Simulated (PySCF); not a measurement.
# Cyclopropanol (C3H6O): geometry, NMR shifts, spin-spin couplings, electronic excitations and core binding energies

Aim: predict the NMR shifts, spin-spin couplings, electronic excitations and core binding energies of Cyclopropanol (C3H6O) (`OC1CC1`).

The runs use PySCF 2.14.0, with density-fitted response routines of our own; the level of theory stands in each step. All values are computed, except where a source is named. Atoms count from 0, in the outputs and in this text.

**1. The molecule as given**

10 atoms, charge 0, multiplicity 1; geometry from: MMFF94s. The atoms were then displaced at random by about 0.03 Å, so the start is not that level's minimum.

Bonds of the start (Å): O0–C1 1.49, C1–C2 1.55, C2–C3 1.61, C3–C1 1.48, O0–H4 0.92, C1–H5 1.08, C2–H6 1.04, C2–H7 1.05, C3–H8 1.01, C3–H9 1.13.

**2. Relaxing the molecule at PBE0-D3(BJ)/def2-SVP**

What the job is given:

```
{"job": {"xc": "PBE0", "basis": "def2-SVP", "d3": "d3bj", "grid": 1, "shake": 0.03, "kind": "geom"}, "charge": 0, "multiplicity": 1}
O      1.337910    -1.003050    -0.697120
C      0.369870    -0.462310     0.299030
C     -1.092560    -0.250070    -0.160460
C     -0.039720     0.948040     0.093080
H      2.181800    -0.662220    -0.566320
H      0.535860    -0.774560     1.316350
H     -1.789300    -0.449740     0.583820
H     -1.239910    -0.477480    -1.172890
H      0.193200     1.515060    -0.703650
H     -0.332500     1.539590     1.012600
```

Run with:

```sh
OMP_NUM_THREADS=1 python probes_run.py task.json out
```

The driver reads the jobs from task.json and runs them one after another.

**Question.** This job is followed by: GIAO PBE0/pcSseg-1 NMR shielding, non-relativistic, gas phase; B3LYP/pcJ-1 indirect spin-spin coupling, non-relativistic, gas phase; TDDFT wB97X-D/def2-SVPD, vertical, gas phase, core orbitals frozen in the response; GIAO PBE/pcSseg-2 NMR shielding, non-relativistic, gas phase; delta-SCF UKS SCAN, pcX-2 on the ionised atom, pcseg-1 elsewhere, spin-free X2C. Predict these results of the whole session: point group; rotational constants (main isotopes); 13C shifts against TMS (PBE0/pcSseg-1, means over atoms taken as alike); 1H shifts against TMS (PBE0/pcSseg-1, means over atoms taken as alike); 17O shifts against H2O (PBE0/pcSseg-1); largest coupling of the table (B3LYP/pcJ-1); lowest singlet (wB97X-D/def2-SVPD); brightest single state of those computed; lowest triplet; vertical ionisation energy (ΔSCF); C1s binding energies, SCAN/pcX-2; O1s binding energies, SCAN/pcX-2; range of the shift of O0.

As calculated:

| quantity | value |
| --- | --- |
| point group | C1 |
| rotational constants (main isotopes) | 16.89, 6.96, 6.00 GHz |
| 13C shifts against TMS (PBE0/pcSseg-1, means over atoms taken as alike) | 46.8, 9.4 ppm |
| 1H shifts against TMS (PBE0/pcSseg-1, means over atoms taken as alike) | 3.24, 0.53, 0.52, 0.43 ppm |
| 17O shifts against H2O (PBE0/pcSseg-1) | 49.1 ppm |
| measured, and computed on the same scale | C1 δ 45.7, 46.8; C2 δ 6.8, 9.4; H5 δ 3.35, 3.24 ppm |
| largest coupling of the table (B3LYP/pcJ-1) | 1J(C,H) C1–H5, 185.4 Hz |
| lowest singlet (wB97X-D/def2-SVPD) | 7.23 eV (172 nm), f = 0.004 |
| brightest single state of those computed | state 9, 9.27 eV, f = 0.062 |
| lowest triplet | 7.03 eV |
| vertical ionisation energy (ΔSCF) | 10.02 eV |
| C1s binding energies, SCAN/pcX-2 | C1 292.16, C2 290.68 eV |
| O1s binding energies, SCAN/pcX-2 | O0 538.94 eV |
| range of the shift of O0 | 49.1 to 58.2 ppm |

The start was shaken at random, so part of the energy gained undoes that. Relaxing lowered the energy by 0.835 eV in 9 steps; the close pair that moved most is C2–C3, from 1.615 to 1.506 Å. At PBE0/pcSseg-1: Shielding is most anisotropic at C1 (span 108 ppm, paramagnetic term -108 ppm). The one measured 1H shift is missed by -0.11 ppm (computed less measured, unscaled). Vibration, temperature and solvent are missing from the calculation, and it holds one conformer, so part of the miss against the measured shifts is not the functional's. Couplings across rotatable bonds belong to this one conformer; where others are populated, the observed values are averages. The 3 measured couplings differ from the computed sizes by 0.4 Hz on average; vibrational averaging and surroundings are not included. At wB97X-D/def2-SVPD, the highest states lie near or above the ionisation energy, where they hang on the basis. ΔSCF puts the ionisation energy at 10.02 eV, 0.50 eV above −ε(HOMO). C1 (three-membered-ring carbon) binds its C1s electron 1.48 eV more tightly than C2 (three-membered-ring carbon). In ppm, O0 moves most: its shift spreads over 9.1 ppm, from 49.1 (PBE0/pcSseg-1) to 58.2 (PBE/pcSseg-2).

**Sources of the measured values.**

Pretsch, Buehlmann, Badertscher, Structure Determination of Organic Compounds, 4th ed. (2009) reports, for a solution: 13C shift of C1 against TMS 45.7 ppm; 13C shift of C2, C3 against TMS 6.8 ppm; 1H shift of H5 against TMS 3.35 ppm.

NIST CCCBDB Release 22 (SRD 101), experimental dipoles reports, for the gas: dipole moment 1.46 D.

Timing: 6 timed runs behind this (inputs of 10 atoms) took 6.7 to 37 s of wall time each (median 19 s), on one thread of Intel Xeon Platinum 8259CL. For example: PBE0/pcSseg-1 NMR shielding, 6.7 s; B3LYP/pcJ-1 indirect spin-spin coupling, 9.7 s; PBE0-D3(BJ)/def2-SVP geometry optimisation, 23 s; PBE/pcSseg-2 NMR shielding, 33 s; TDDFT wB97X-D/def2-SVPD, 37 s. This isn't a like-for-like benchmark. The hosts were shared with other jobs.
